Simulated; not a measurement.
# Cu: computed property card

Cu:
```yaml
crystal:
  lattice:
    - [0.00000, 1.75917, 1.75917]
    - [1.75917, 0.00000, 1.75917]
    - [1.75917, 1.75917, 0.00000]
  atoms:
    - { symbol: Cu, position: [0.00000, 0.00000, 0.00000] }
```

Space group Fm-3m (No. 225), fcc (Cu type); conventional cell a = 3.518 Å, b = 3.518 Å, c = 3.518 Å, α = 90.00°, β = 90.00°, γ = 90.00°.

Method: plane-wave PAW LDA. Structure relaxed to zero pressure with the same functional. Other levels are named where they apply.

### Cell and energy

Volume per atom: 10.89 Å³
Density: 9.69 g/cm³

### Electronic structure

* **Electronic character**: metallic (no gap)
* **Density of states at the Fermi level**: 0.29 states/eV per atom (mean over ±0.08 eV)

### Mechanics

- Bulk modulus (Birch–Murnaghan fit): 189 GPa
- Pressure derivative B′: 5.0
- Elastic constants (relaxed ions, GPa): C11 = 233, C12 = 167, C44 = 99.3
- Mechanical stability: stable (all eigenvalues of C positive)
- Hill bulk and shear moduli: 189 and 64.1 GPa
- Young's modulus: 173 GPa
- Poisson's ratio: 0.35
- Debye temperature from the elastic constants: 388 K

Measured values beside these (the calculation is for a static lattice, so differences also hold thermal and zero-point effects unless the basis says static lattice):

```tsv
quantity	measured	LDA	basis and source
a (Å)	3.595	3.518	static lattice; 0 K; as given in Gábor I. Csonka, John P. Perdew, Adrienn Ruzsinszky et al., Physical Review B (2009), arXiv:0903.4037
B₀ (GPa)	144	189	static lattice; 0 K; 0 K value with the zero-point phonon effect removed; as given in Daniel Mejia-Rodriguez, S. B. Trickey, Physical review. B. (2018), arXiv:1807.09216
C11 (GPa)	176	233	0 K or low temperature; 0 K; extrapolated to 0 K; zero-point effects included; as given in Cristiano Malica, Andrea Dal Corso, Journal of Physics Condensed Matter (2021), arXiv:2109.00459
C12 (GPa)	125	167	0 K or low temperature; 0 K; extrapolated to 0 K; zero-point effects included; as given in Cristiano Malica, Andrea Dal Corso, Journal of Physics Condensed Matter (2021), arXiv:2109.00459
C44 (GPa)	81.8	99.3	0 K or low temperature; 0 K; extrapolated to 0 K; zero-point effects included; as given in Cristiano Malica, Andrea Dal Corso, Journal of Physics Condensed Matter (2021), arXiv:2109.00459
```

The LDA relaxation kept the symmetry of its start. The run is not spin-polarised. As this level gives no gap, shear constants depend on the k-mesh and smearing (Fermi–Dirac, 0.1 eV here).

Potentials: the later of the program's two PAW sets.
